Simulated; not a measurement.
# AlNH4 (triplet): one geometry, many settings at distance Al1–H4 along a hydrogen transfer = 2.368 Å

Aim: run AlNH4 (triplet) at one geometry under a spread of methods and options, and see what each costs and gives.

Computed with an electronic-structure code, Gaussian basis. Level: the settings change from run to run.

5 further runs of the same task are left out: 3 that didn't finish, 2 set aside as unsound or not needed.

## Step 1: What is computed

The geometry derives from fragments relaxed apart (PBE0/def2-TZVP) and kept rigid, so it is no stationary point. A hydrogen atom is moved between rigid fragments.

6 atoms, charge 0, spin multiplicity 3.

Atoms are counted from 1 here; the program's logs count them from 0.

Bond lengths: Al1–H2 1.586 Å, Al1–H3 1.586 Å, H4–N5 1.040 Å, N5–H6 1.040 Å. Angles: H2–Al1–H3 120.0°, H4–N5–H6 105.0°.

Geometry (Å):

```csv
atom,x (Å),y (Å),z (Å)
Al1,-1.1601,0.0225,0.0000
H2,-1.9531,1.3959,0.0000
H3,-1.9531,-1.3509,0.0000
H4,1.2079,0.0225,0.0000
N5,2.2479,0.0225,0.0000
H6,2.5169,-0.9817,0.0000
```

## Step 2: BCCD on UHF/6-31G*

Contents of in.yaml:

```yaml
crystal:
  periodic: [false, false, false]
  atoms:
    - {symbol: Al, position_ang: [-1.160139, 0.022483, 0.000000]}
    - {symbol: H, position_ang: [-1.953063, 1.395868, 0.000000]}
    - {symbol: H, position_ang: [-1.953063, -1.350901, 0.000000]}
    - {symbol: H, position_ang: [1.207861, 0.022483, 0.000000]}
    - {symbol: N, position_ang: [2.247861, 0.022483, 0.000000]}
    - {symbol: H, position_ang: [2.516942, -0.981743, 0.000000]}
basis:
  gaussian: {orbitals: "6-31G*"}
magnetization: {spin_polarized: true, initial_magnetization: 2}
correlation: {method: bccd, electrons: valence}
scf: {lower_state_search: off}
output: {forces: true}
```

Started as:

```console
> dft run in.yaml --threads 1 --pin off --events-out ev --progress --plain --max-ram 2393MiB
```

Log:

```text
Functional definition: HF
  name "HF"
  cite "Fock, Z. Phys. 61, 126 (1930) doi:10.1007/BF01340294"
  parent pbe
  exchange = exact_x
  correlation = 0
these checks for a lower state are left out or cut short: starts, cluster_reference, orbital_swaps, neighbouring_geometries, increment
429 factors; integrals over basis functions are off by at most 8.4e-4 eV
mean field evaluation 1: about -8122.8000 eV, gradient 1.3e1 eV
mean field evaluation 2: about -8122.8162 eV, gradient 1.3e1 eV
mean field evaluation 4: about -8124.0948 eV, gradient 1.8e0 eV
mean field evaluation 8: about -8124.1350 eV, gradient 2.0e-1 eV
mean field -8124.13622457 eV, -298.5564995158 hartree, gradient 1.3e-6 eV, S^2 2.015489; 0 other end points of the search recorded, 0 dependent functions left out
6 core orbitals not correlated: weight in the atoms' cores, before any rotation towards them, 1.000 or more for the frozen orbitals, at most 0.000 for the correlated occupied ones
reference -8124.13622457 eV, -298.5564995158 hartree; 7, 5 occupied and 29, 31 virtual orbitals, 429 factors
second order -4.81019116 eV of doubles, -0.00000000 eV of singles
cycle   1  -5.46181458 eV  change   -6.5e-1 eV  update   6.2e-2
cycle   2  -5.73211420 eV  change   -2.7e-1 eV  update   2.7e-2
cycle   3  -5.75069197 eV  change   -1.9e-2 eV  update   9.1e-3
cycle   4  -5.74767030 eV  change    3.0e-3 eV  update   3.6e-3
cycle   5  -5.74807795 eV  change   -4.1e-4 eV  update   1.4e-3
cycle   6  -5.74813775 eV  change   -6.0e-5 eV  update   5.4e-4
cycle   7  -5.74818439 eV  change   -4.7e-5 eV  update   2.2e-4
cycle   8  -5.74825811 eV  change   -7.4e-5 eV  update   8.1e-5
cycle   9  -5.74827560 eV  change   -1.7e-5 eV  update   3.4e-5
cycle  10  -5.74826648 eV  change    9.1e-6 eV  update   1.3e-5
cycle  11  -5.74826394 eV  change    2.5e-6 eV  update   5.3e-6
cycle  12  -5.74826281 eV  change    1.1e-6 eV  update   2.2e-6
cycle  13  -5.74826413 eV  change   -1.3e-6 eV  update   8.5e-7
the calculation of the forces begins
mean field evaluation 16: about -8124.1124 eV, gradient 1.5e-1 eV
Total energy: -8129.88448870 eV, -298.7677443262 hartree
Atom 0 at    -1.160139     0.022483     0.000000 Å, force    -0.208245     0.031326    -0.000000 eV/Å
Atom 1 at    -1.953063     1.395868     0.000000 Å, force    -0.185965     0.265933     0.000000 eV/Å
Atom 2 at    -1.953063    -1.350901     0.000000 Å, force    -0.200176    -0.292670     0.000000 eV/Å
Atom 3 at     1.207861     0.022483     0.000000 Å, force     0.259479    -0.174526     0.000000 eV/Å
Atom 4 at     2.247861     0.022483     0.000000 Å, force     0.542423     0.018151    -0.000000 eV/Å
Atom 5 at     2.516942    -0.981743     0.000000 Å, force    -0.207516     0.151787    -0.000000 eV/Å
Dipole moment:    -0.223256    -0.313289     0.000000 e Å
Checks for a lower state left out: starts, cluster_reference, orbital_swaps, neighbouring_geometries, increment
```

Run time: 3.1 s. Hardware: 1 thread of Arm Neoverse V1, shared host.

From the report: ⟨S²⟩ of the determinant 2.015 (pure triplet: 2.00); correlation -5.7483 eV; largest double amplitude 0.04.

## Step 3: BCCD on ROHF/cc-pVDZ

in.yaml, as its differences from that of step 2:

```diff
@@ -10,6 +10,6 @@
 basis:
-  gaussian: {orbitals: "6-31G*"}
-magnetization: {spin_polarized: true, initial_magnetization: 2}
+  gaussian: {orbitals: cc-pVDZ}
+magnetization: {spin_polarized: false, initial_magnetization: 2}
 correlation: {method: bccd, electrons: valence}
-scf: {lower_state_search: off}
+scf: {lower_state_search: light}
 output: {forces: true}
```

Same command.

Log:

```text
Functional definition: HF
  name "HF"
  cite "Fock, Z. Phys. 61, 126 (1930) doi:10.1007/BF01340294"
  parent pbe
  exchange = exact_x
  correlation = 0
491 factors; integrals over basis functions are off by at most 1.5e-3 eV
mean field evaluation 1: about -8123.4160 eV, gradient 1.6e1 eV
mean field evaluation 2: about -8123.4506 eV, gradient 1.6e1 eV
mean field evaluation 4: about -8124.6293 eV, gradient 2.1e0 eV
mean field evaluation 8: about -8124.6559 eV, gradient 1.8e-1 eV
mean field evaluation 16: about -8123.4161 eV, gradient 1.6e1 eV
mean field evaluation 32: about -8122.7256 eV, gradient 1.2e-2 eV
mean field evaluation 64: about -8115.7326 eV, gradient 3.3e-1 eV
mean field -8124.65651760 eV, -298.5756199318 hartree, gradient 1.6e-6 eV, S^2 2.000000; 2 other end points of the search recorded, 0 dependent functions left out
mean field evaluation 96: about -8124.7828 eV, gradient 1.8e0 eV
determinant -8124.65651760 eV, -298.5756199318 hartree, with singles and doubles -8131.41996061 eV, -298.8241718780 hartree
determinant -8122.72563313 eV, -298.5046612365 hartree, with singles and doubles -8129.77301189 eV, -298.7636476291 hartree
determinant -8122.45419702 eV, -298.4946861433 hartree, with singles and doubles -8129.18343883 eV, -298.7419812187 hartree
6 core orbitals not correlated: weight in the atoms' cores, before any rotation towards them, 1.000 or more for the frozen orbitals, at most 0.000 for the correlated occupied ones
reference -8124.65651760 eV, -298.5756199318 hartree; 7, 5 occupied and 39, 41 virtual orbitals, 491 factors
second order -5.60882945 eV of doubles, -0.09832852 eV of singles
cycle   1  -6.76266648 eV  change    7.8e-4 eV  update   3.9e-3
cycle   2  -6.76142898 eV  change    1.2e-3 eV  update   1.6e-3
cycle   3  -6.76056636 eV  change    8.6e-4 eV  update   8.3e-4
cycle   4  -6.76054638 eV  change    2.0e-5 eV  update   3.1e-4
cycle   5  -6.76064080 eV  change   -9.4e-5 eV  update   1.1e-4
cycle   6  -6.76065708 eV  change   -1.6e-5 eV  update   5.3e-5
cycle   7  -6.76065936 eV  change   -2.3e-6 eV  update   2.2e-5
cycle   8  -6.76066140 eV  change   -2.0e-6 eV  update   8.0e-6
cycle   9  -6.76066077 eV  change    6.2e-7 eV  update   3.5e-6
cycle  10  -6.76065993 eV  change    8.4e-7 eV  update   1.2e-6
cycle  11  -6.76065995 eV  change   -1.6e-8 eV  update   5.5e-7
the calculation of the forces begins
Total energy: -8131.41717755 eV, -298.8240696025 hartree
Atom 0 at    -1.160139     0.022483     0.000000 Å, force    -0.273694     0.011195    -0.000000 eV/Å
Atom 1 at    -1.953063     1.395868     0.000000 Å, force    -0.120220     0.163220     0.000000 eV/Å
Atom 2 at    -1.953063    -1.350901     0.000000 Å, force    -0.129528    -0.183489     0.000000 eV/Å
Atom 3 at     1.207861     0.022483     0.000000 Å, force     0.051445    -0.250435    -0.000000 eV/Å
Atom 4 at     2.247861     0.022483     0.000000 Å, force     0.759535     0.281478     0.000000 eV/Å
Atom 5 at     2.516942    -0.981743     0.000000 Å, force    -0.287539    -0.021969    -0.000000 eV/Å
Dipole moment:    -0.137850    -0.276941    -0.000000 e Å
```

Wall time 8 s (1 thread of Arm Neoverse V1, shared host).

From the report: correlation -6.7607 eV; largest double amplitude 0.04.

## Step 4: CASCI(4,3)/STO-3G

in.yaml, as its differences from that of step 3:

```diff
@@ -10,6 +10,4 @@
 basis:
-  gaussian: {orbitals: cc-pVDZ}
+  gaussian: {orbitals: STO-3G}
 magnetization: {spin_polarized: false, initial_magnetization: 2}
-correlation: {method: bccd, electrons: valence}
-scf: {lower_state_search: light}
-output: {forces: true}
+correlation: {active_space: {window: {electrons: 4, orbitals: 3}, fixed_orbitals: true}}
```

Same command.

Log:

```text
Functional definition: HF
  name "HF"
  cite "Fock, Z. Phys. 61, 126 (1930) doi:10.1007/BF01340294"
  parent pbe
  exchange = exact_x
  correlation = 0
203 factors; integrals over basis functions are off by at most 5.9e-5 eV
mean field evaluation 1: about -8023.6479 eV, gradient 1.3e1 eV
mean field evaluation 2: about -8023.6779 eV, gradient 1.3e1 eV
mean field evaluation 4: about -8024.8402 eV, gradient 8.7e-1 eV
mean field evaluation 8: about -8024.8525 eV, gradient 9.5e-5 eV
mean field -8024.85247083 eV, -294.9078888626 hartree, gradient 7.0e-7 eV, S^2 2.000000; 0 other end points of the search recorded, 0 dependent functions left out
reference -8024.85247083 eV, -294.9078888626 hartree; 13, 11 occupied and 5, 7 virtual orbitals, 203 factors
state -8024.85247083 eV, -294.9078888626 hartree
Total energy: -8024.85247083 eV, -294.9078888626 hartree
```

Wall time 0.09 s (1 thread of Arm Neoverse V1, shared host).

From the report: 4 determinants; active occupations 2.00, 1.00, 1.00. With so small a space the active step adds no correlation: the energy is the mean field's.

## Step 5: HF/cc-pVDZ

in.yaml, as its differences from that of step 4:

```diff
@@ -10,4 +10,5 @@
 basis:
-  gaussian: {orbitals: STO-3G}
-magnetization: {spin_polarized: false, initial_magnetization: 2}
-correlation: {active_space: {window: {electrons: 4, orbitals: 3}, fixed_orbitals: true}}
+  gaussian: {orbitals: cc-pVDZ}
+magnetization: {spin_polarized: true, initial_magnetization: 2}
+hamiltonian: {xc: hf}
+output: {forces: true, orbitals: {seedname: orbitals}}
```

The command is unchanged.

Log:

```text
Functional definition: HF
  name "HF"
  cite "Fock, Z. Phys. 61, 126 (1930) doi:10.1007/BF01340294"
  parent pbe
  exchange = exact_x
  correlation = 0
491 factors; integrals over basis functions are off by at most 1.5e-3 eV
mean field evaluation 1: about -8123.4206 eV, gradient 1.3e1 eV
mean field evaluation 2: about -8123.4580 eV, gradient 1.3e1 eV
mean field evaluation 4: about -8124.7828 eV, gradient 1.8e0 eV
mean field evaluation 8: about -8124.8233 eV, gradient 1.8e-1 eV
mean field evaluation 16: about -8120.0045 eV, gradient 5.5e0 eV
mean field -8124.82434151 eV, -298.5817873469 hartree, gradient 4.4e-5 eV, S^2 2.015826; 2 other end points of the search recorded, 0 dependent functions left out
the calculation of the forces begins
reference -8124.82434151 eV, -298.5817873469 hartree; 13, 11 occupied and 39, 41 virtual orbitals, 491 factors
Total energy: -8124.82434151 eV, -298.5817873469 hartree
Atom 0 at    -1.160139     0.022483     0.000000 Å, force    -0.493969     0.026896    -0.000000 eV/Å
Atom 1 at    -1.953063     1.395868     0.000000 Å, force    -0.101695     0.107796     0.000000 eV/Å
Atom 2 at    -1.953063    -1.350901     0.000000 Å, force    -0.113861    -0.134061     0.000000 eV/Å
Atom 3 at     1.207861     0.022483     0.000000 Å, force     0.944266    -0.174426    -0.000000 eV/Å
Atom 4 at     2.247861     0.022483     0.000000 Å, force     0.159591    -0.616397     0.000000 eV/Å
Atom 5 at     2.516942    -0.981743     0.000000 Å, force    -0.394332     0.790192    -0.000000 eV/Å
Dipole moment:    -0.142992    -0.293740    -0.000000 e Å
```

It took 0.9 s on 1 thread of Arm Neoverse V1, shared host.

From the report: ⟨S²⟩ of the determinant 2.016 (pure triplet: 2.00).

[end of part 1 of 2]
